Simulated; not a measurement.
# SiPH+ (doublet): one geometry, many settings

Aim: run SiPH+ (doublet) at one geometry under a spread of methods and options, and see what each costs and gives.

Program: an electronic-structure code, Gaussian basis. Level of theory: the settings change from run to run. These are calculated values, not measurements.

13 further runs of the same task are left out: 8 that didn't finish, 5 set aside as unsound or not needed.

## Step 1: What is computed

The geometry is a PBE0/def2-TZVP stationary point (not a proven minimum) of the parent state, kept for this charge and spin.

3 atoms, charge 1, spin multiplicity 2.

Atoms are counted from 1 here; the program's logs count them from 0.

Bond lengths: Si1–P2 1.944 Å, Si1–H3 1.483 Å. Angles: P2–Si1–H3 180.0°.

## Step 2: NEVPT4(SD)(9,7)/STO-3G

File in.yaml:

```yaml
crystal:
  periodic: [false, false, false]
  atoms:
    - {symbol: Si, position_ang: [0.000000, 0.000000, 0.153800]}
    - {symbol: P, position_ang: [0.000000, 0.000000, -1.790600]}
    - {symbol: H, position_ang: [0.000000, 0.000000, 1.636800]}
basis:
  gaussian: {orbitals: STO-3G}
total_charge: 1
magnetization: {spin_polarized: false, initial_magnetization: 1}
correlation: {method: fic_nevpt4_sd, electrons: outside_noble_gas, active_space: {window: {electrons: 9, orbitals: 7}}}
```

Command:

```
dft run in.yaml --threads 1 --pin off --events-out ev --progress --plain --max-ram 2393MiB
```

Log:

```text
Functional definition: HF
  name "HF"
  cite "Fock, Z. Phys. 61, 126 (1930) doi:10.1007/BF01340294"
  parent pbe
  exchange = exact_x
  correlation = 0
199 factors; integrals over basis functions are off by at most 1.6e-5 eV
mean field evaluation 1: about -16945.2572 eV, gradient 1.8e1 eV
mean field evaluation 2: about -16945.2585 eV, gradient 1.8e1 eV
mean field evaluation 4: about -16946.8319 eV, gradient 1.3e0 eV
mean field evaluation 8: about -16946.8791 eV, gradient 1.7e-4 eV
mean field evaluation 16: about -16946.8787 eV, gradient 1.5e-6 eV
mean field -16946.87869039 eV, -622.7863048650 hartree, gradient 2.3e-6 eV, S^2 0.750000; 3 other end points of the search recorded, 0 dependent functions left out
reference -16946.87869039 eV, -622.7863048650 hartree; 15, 14 occupied and 4, 5 virtual orbitals, 199 factors
state -16948.80459001 eV, -622.8570803705 hartree
state -16948.80459001 eV, -622.8570803705 hartree; corrected -16949.98576429 eV, -622.9004877248 hartree
Total energy: -16949.98576429 eV, -622.9004877248 hartree
```

Run time: 4.9 s. Hardware: 1 thread of Intel Xeon at 2.50GHz, shared host.

From the report: 169 determinants; active occupations 2.00, 1.99, 1.96, 1.85, 1.00, 0.16, 0.04.

## Step 3: MRCISD+Q(relaxed)(1,5)/6-31G

File in.yaml:

```yaml
crystal:
  periodic: [false, false, false]
  atoms:
    - {symbol: Si, position_ang: [0.000000, 0.000000, 0.153800]}
    - {symbol: P, position_ang: [0.000000, 0.000000, -1.790600]}
    - {symbol: H, position_ang: [0.000000, 0.000000, 1.636800]}
basis:
  gaussian: {orbitals: 6-31G}
total_charge: 1
magnetization: {spin_polarized: false, initial_magnetization: 1}
correlation: {method: fic_mrcisd_q_relaxed, electrons: outside_noble_gas, active_space: {window: {electrons: 1, orbitals: 5}}}
```

Same command.

Log:

```text
Functional definition: HF
  name "HF"
  cite "Fock, Z. Phys. 61, 126 (1930) doi:10.1007/BF01340294"
  parent pbe
  exchange = exact_x
  correlation = 0
312 factors; integrals over basis functions are off by at most 1.7e-4 eV
mean field evaluation 1: about -17135.9262 eV, gradient 1.4e1 eV
mean field evaluation 2: about -17135.9328 eV, gradient 1.4e1 eV
mean field evaluation 4: about -17136.8169 eV, gradient 1.4e0 eV
mean field evaluation 8: about -17136.8421 eV, gradient 1.7e-2 eV
mean field evaluation 16: about -17136.8422 eV, gradient 3.4e-1 eV
mean field evaluation 32: about -17134.8660 eV, gradient 1.2e0 eV
mean field -17136.84208545 eV, -629.7673308715 hartree, gradient 2.9e-6 eV, S^2 0.750000; 4 other end points of the search recorded, 0 dependent functions left out
reference -17136.84208545 eV, -629.7673308715 hartree; 15, 14 occupied and 13, 14 virtual orbitals, 312 factors
state -17136.84208545 eV, -629.7673308715 hartree
contracted CI cycle   1: correlation 0.00000000 eV, 0.0000000000 hartree, residual 1.04e1 eV
contracted CI cycle   2: correlation -2.66550491 eV, -0.0979554986 hartree, residual 2.61e0 eV
contracted CI cycle   3: correlation -2.92017603 eV, -0.1073144896 hartree, residual 1.05e0 eV
contracted CI cycle   4: correlation -2.96176993 eV, -0.1088430373 hartree, residual 4.05e-1 eV
contracted CI cycle   5: correlation -2.96820125 eV, -0.1090793840 hartree, residual 1.47e-1 eV
contracted CI cycle   6: correlation -2.96907955 eV, -0.1091116609 hartree, residual 4.71e-2 eV
contracted CI cycle   7: correlation -2.96916171 eV, -0.1091146802 hartree, residual 1.52e-2 eV
contracted CI cycle   8: correlation -2.96916896 eV, -0.1091149468 hartree, residual 4.87e-3 eV
contracted CI cycle   9: correlation -2.96916970 eV, -0.1091149739 hartree, residual 1.74e-3 eV
contracted CI cycle  10: correlation -2.96916980 eV, -0.1091149777 hartree, residual 6.57e-4 eV
state -17136.84208545 eV, -629.7673308715 hartree; corrected -17140.12353326 eV, -629.8879218545 hartree
WARN: 4 active orbitals are nearly empty or full. The corrections depend on them more than the energy does, and are more stable in an active space without them
Total energy: -17140.12353326 eV, -629.8879218545 hartree
```

Run time: 4.8 s. Hardware: 1 thread of Intel Xeon at 2.50GHz, shared host.

From the report: 2 determinants; active occupations 1.00, 0.00, 0.00, 0.00, 0.00. The report marks this result as in doubt.

## Step 4: CISD/x2c-TZVPPall

File in.yaml:

```yaml
crystal:
  periodic: [false, false, false]
  atoms:
    - {symbol: Si, position_ang: [0.000000, 0.000000, 0.153800]}
    - {symbol: P, position_ang: [0.000000, 0.000000, -1.790600]}
    - {symbol: H, position_ang: [0.000000, 0.000000, 1.636800]}
basis:
  gaussian: {orbitals: x2c-TZVPPall}
total_charge: 1
magnetization: {spin_polarized: false, initial_magnetization: 1}
correlation: {active_space: {ras: {orbitals: [4, 1, 83], electrons: 9, max_holes: 2, max_particles: 2}, fixed_orbitals: true}}
scf: {lower_state_search: off}
```

Launched as before.

Log:

```text
Functional definition: HF
  name "HF"
  cite "Fock, Z. Phys. 61, 126 (1930) doi:10.1007/BF01340294"
  parent pbe
  exchange = exact_x
  correlation = 0
these checks for a lower state are left out or cut short: stability, starts, cluster_reference, orbital_swaps, neighbouring_geometries, increment
570 factors; integrals over basis functions are off by at most 1.1e-3 eV
mean field evaluation 1: about -17177.8499 eV, gradient 1.6e1 eV
mean field evaluation 2: about -17177.8540 eV, gradient 1.6e1 eV
mean field evaluation 4: about -17178.7903 eV, gradient 2.3e0 eV
mean field evaluation 8: about -17178.8206 eV, gradient 3.1e-3 eV
mean field -17178.82063860 eV, -631.3100142455 hartree, gradient 3.2e-6 eV, S^2 0.750000; 0 other end points of the search recorded, 0 dependent functions left out
reference -17178.82063860 eV, -631.3100142455 hartree; 15, 14 occupied and 83, 84 virtual orbitals, 570 factors
state -17184.77264130 eV, -631.5287463106 hartree
Total energy: -17184.77264130 eV, -631.5287463106 hartree
Relativity: scalar
Checks for a lower state left out: stability, starts, cluster_reference, orbital_swaps, neighbouring_geometries, increment
```

Run time: 31 s. Hardware: 1 thread of Intel Xeon at 2.50GHz, shared host; peak memory 0.33 GiB.

From the report: 78,499 determinants.

## Step 5: CCSDT(Q) on ROHF/def2-SVP

File in.yaml:

```yaml
crystal:
  periodic: [false, false, false]
  atoms:
    - {symbol: Si, position_ang: [0.000000, 0.000000, 0.153800]}
    - {symbol: P, position_ang: [0.000000, 0.000000, -1.790600]}
    - {symbol: H, position_ang: [0.000000, 0.000000, 1.636800]}
basis:
  gaussian: {orbitals: def2-SVP}
total_charge: 1
magnetization: {spin_polarized: false, initial_magnetization: 1}
correlation: {method: ccsdt_q, electrons: outside_noble_gas, diis_vectors: 1}
accuracy: high
```

Same command.

Log:

```text
Functional definition: HF
  name "HF"
  cite "Fock, Z. Phys. 61, 126 (1930) doi:10.1007/BF01340294"
  parent pbe
  exchange = exact_x
  correlation = 0
664 factors; integrals over basis functions are off by at most 3.3e-9 eV
mean field evaluation 1: about -17133.3360 eV, gradient 1.3e1 eV
mean field evaluation 2: about -17133.3456 eV, gradient 1.3e1 eV
mean field evaluation 4: about -17134.1768 eV, gradient 1.8e0 eV
mean field evaluation 8: about -17134.2019 eV, gradient 3.4e-3 eV
mean field evaluation 16: about -17134.1663 eV, gradient 1.8e0 eV
mean field evaluation 32: about -17134.1756 eV, gradient 1.4e0 eV
mean field evaluation 64: about -17134.2019 eV, gradient 3.6e-3 eV
mean field -17134.20188474 eV, -629.6703052851 hartree, gradient 2.0e-8 eV, S^2 0.750000; 3 other end points of the search recorded, 0 dependent functions left out
mean field evaluation 96: about -17134.2974 eV, gradient 2.6e-4 eV
determinant -17134.20188474 eV, -629.6703052851 hartree, with singles and doubles -17139.59493146 eV, -629.8684960965 hartree
determinant -17131.87603346 eV, -629.5848318269 hartree, with singles and doubles -17137.67701552 eV, -629.7980139858 hartree
10 core orbitals not correlated: weight in the atoms' cores, before any rotation towards them, 1.000 or more for the frozen orbitals, at most 0.000 for the correlated occupied ones
reference -17134.20188474 eV, -629.6703052851 hartree; 5, 4 occupied and 26, 27 virtual orbitals, 664 factors
second order -4.53151398 eV of doubles, -0.04093818 eV of singles
cycle   1  -5.09548802 eV  change   -5.2e-1 eV  update   9.6e-2
cycle   2  -5.46348482 eV  change   -3.7e-1 eV  update   4.8e-2
cycle   3  -5.56084893 eV  change   -9.7e-2 eV  update   2.7e-2
cycle   4  -5.64155189 eV  change   -8.1e-2 eV  update   1.5e-2
cycle   5  -5.65675498 eV  change   -1.5e-2 eV  update   1.0e-2
cycle   6  -5.67723884 eV  change   -2.0e-2 eV  update   5.9e-3
cycle   7  -5.68295123 eV  change   -5.7e-3 eV  update   4.1e-3
cycle   8  -5.69043433 eV  change   -7.5e-3 eV  update   2.7e-3
cycle   9  -5.69180045 eV  change   -1.4e-3 eV  update   2.0e-3
cycle  10  -5.69444163 eV  change   -2.6e-3 eV  update   1.4e-3
cycle  11  -5.69498787 eV  change   -5.5e-4 eV  update   1.1e-3
cycle  12  -5.69621826 eV  change   -1.2e-3 eV  update   8.1e-4
cycle  13  -5.69630528 eV  change   -8.7e-5 eV  update   6.4e-4
cycle  14  -5.69685100 eV  change   -5.5e-4 eV  update   5.1e-4
cycle  15  -5.69684564 eV  change    5.4e-6 eV  update   4.2e-4
cycle  16  -5.69715207 eV  change   -3.1e-4 eV  update   3.4e-4
cycle  17  -5.69710142 eV  change    5.1e-5 eV  update   2.8e-4
cycle  18  -5.69727402 eV  change   -1.7e-4 eV  update   2.3e-4
cycle  19  -5.69722859 eV  change    4.5e-5 eV  update   1.9e-4
cycle  20  -5.69733513 eV  change   -1.1e-4 eV  update   1.6e-4
cycle  21  -5.69729602 eV  change    3.9e-5 eV  update   1.3e-4
cycle  22  -5.69736731 eV  change   -7.1e-5 eV  update   1.1e-4
cycle  23  -5.69733828 eV  change    2.9e-5 eV  update   9.3e-5
cycle  24  -5.69738307 eV  change   -4.5e-5 eV  update   7.8e-5
cycle  25  -5.69736232 eV  change    2.1e-5 eV  update   6.5e-5
cycle  26  -5.69739487 eV  change   -3.3e-5 eV  update   5.4e-5
cycle  27  -5.69737931 eV  change    1.6e-5 eV  update   4.5e-5
cycle  28  -5.69739993 eV  change   -2.1e-5 eV  update   3.7e-5
cycle  29  -5.69738979 eV  change    1.0e-5 eV  update   3.1e-5
cycle  30  -5.69740510 eV  change   -1.5e-5 eV  update   2.6e-5
cycle  31  -5.69739722 eV  change    7.9e-6 eV  update   2.2e-5
cycle  32  -5.69740702 eV  change   -9.8e-6 eV  update   1.8e-5
cycle  33  -5.69740213 eV  change    4.9e-6 eV  update   1.5e-5
cycle  34  -5.69740931 eV  change   -7.2e-6 eV  update   1.3e-5
cycle  35  -5.69740547 eV  change    3.8e-6 eV  update   1.0e-5
cycle  36  -5.69741025 eV  change   -4.8e-6 eV  update   8.7e-6
cycle  37  -5.69740790 eV  change    2.4e-6 eV  update   7.3e-6
cycle  38  -5.69741125 eV  change   -3.4e-6 eV  update   6.1e-6
cycle  39  -5.69740935 eV  change    1.9e-6 eV  update   5.1e-6
cycle  40  -5.69741178 eV  change   -2.4e-6 eV  update   4.2e-6
cycle  41  -5.69741057 eV  change    1.2e-6 eV  update   3.5e-6
cycle  42  -5.69741215 eV  change   -1.6e-6 eV  update   2.9e-6
cycle  43  -5.69741129 eV  change    8.6e-7 eV  update   2.4e-6
cycle  44  -5.69741240 eV  change   -1.1e-6 eV  update   2.0e-6
cycle  45  -5.69741185 eV  change    5.5e-7 eV  update   1.7e-6
cycle  46  -5.69741259 eV  change   -7.4e-7 eV  update   1.4e-6
cycle  47  -5.69741218 eV  change    4.0e-7 eV  update   1.2e-6
cycle  48  -5.69741278 eV  change   -6.0e-7 eV  update   9.8e-7
cycle  49  -5.69741246 eV  change    3.3e-7 eV  update   8.2e-7
cycle  50  -5.69741281 eV  change   -3.5e-7 eV  update   6.8e-7
cycle  51  -5.69741267 eV  change    1.4e-7 eV  update   5.7e-7
cycle  52  -5.69741287 eV  change   -2.0e-7 eV  update   4.7e-7
cycle  53  -5.69741274 eV  change    1.3e-7 eV  update   3.9e-7
cycle  54  -5.69741289 eV  change   -1.6e-7 eV  update   3.2e-7
cycle  55  -5.69741287 eV  change    2.8e-8 eV  update   2.7e-7
cycle  56  -5.69741300 eV  change   -1.3e-7 eV  update   2.3e-7
cycle  57  -5.69741297 eV  change    2.3e-8 eV  update   1.9e-7
cycle  58  -5.69741301 eV  change   -4.1e-8 eV  update   1.5e-7
cycle  59  -5.69741300 eV  change    1.6e-8 eV  update   1.3e-7
cycle  60  -5.69741305 eV  change   -4.8e-8 eV  update   1.1e-7
cycle  61  -5.69741300 eV  change    4.2e-8 eV  update   9.2e-8
cycle  62  -5.69741304 eV  change   -3.8e-8 eV  update   7.8e-8
cycle  63  -5.69741300 eV  change    4.6e-8 eV  update   6.9e-8
cycle  64  -5.69741303 eV  change   -3.9e-8 eV  update   5.8e-8
cycle  65  -5.69741304 eV  change   -4.8e-9 eV  update   5.5e-8
cycle  66  -5.69741303 eV  change    1.3e-8 eV  update   4.8e-8
cycle  67  -5.69741303 eV  change   -1.6e-9 eV  update   3.8e-8
cycle  68  -5.69741303 eV  change    2.0e-9 eV  update   2.5e-8
cycle  69  -5.69741303 eV  change   -4.0e-9 eV  update   1.1e-8
cycle  70  -5.69741303 eV  change   -3.6e-9 eV  update   7.0e-9
cycle  71  -5.69741303 eV  change  -3.8e-10 eV  update   5.0e-9
cycle  72  -5.69741304 eV  change   -2.8e-9 eV  update   4.0e-9
cycle  73  -5.69741304 eV  change   5.2e-11 eV  update   3.1e-9
cycle  74  -5.69741304 eV  change   -1.6e-9 eV  update   2.4e-9
cycle  75  -5.69741304 eV  change   5.4e-10 eV  update   1.9e-9
cycle  76  -5.69741304 eV  change  -6.2e-10 eV  update   1.6e-9
cycle  77  -5.69741304 eV  change   3.1e-10 eV  update   1.3e-9
cycle  78  -5.69741304 eV  change  -8.2e-10 eV  update   1.0e-9
perturbative correction -0.01922949 eV, -0.0007066707 hartree
Total energy: -17139.91852727 eV, -629.8803880231 hartree
```

It took 42 s on 1 thread of Intel Xeon at 2.50GHz, shared host.

From the report: correlation -5.7166 eV; T1 0.024; largest double amplitude 0.15.

## Step 6: The runs in one table

Where basis and cores are those of an earlier FCI/6-31G run (-17140.1551 eV), and the state is the same kind, the miss against it is given. † marks a result that the program doubts.

| level | correlated | functions | energy (eV) | from FCI (meV) | time |
| --- | --- | --- | --- | --- | --- |
| NEVPT4(SD)(9,7)/STO-3G | outside noble gas | 19 | -16949.9858 |  | 4.9 s |
| MRCISD+Q(relaxed)(1,5)/6-31G † | outside noble gas | 28 | -17140.1235 | 31.6 | 4.8 s |
| CISD/x2c-TZVPPall | outside noble gas | 98 | -17184.7726 |  | 31 s |
| CCSDT(Q) on ROHF/def2-SVP | outside noble gas | 41 | -17139.9185 |  | 42 s |

## Step 7: Summary of results

| quantity | value |
| --- | --- |
| runs | 4 |
| quickest | MRCISD+Q(relaxed)(1,5)/6-31G †, 4.8 s |
| slowest | CCSDT(Q) on ROHF/def2-SVP, 42 s |

**Reading.** Total energies in different bases, with other cores or another treatment of relativity can't be set against each other. CCSDT(Q) on ROHF/def2-SVP took 9 times as long as MRCISD+Q(relaxed)(1,5)/6-31G †; the jobs differ in more than the method.
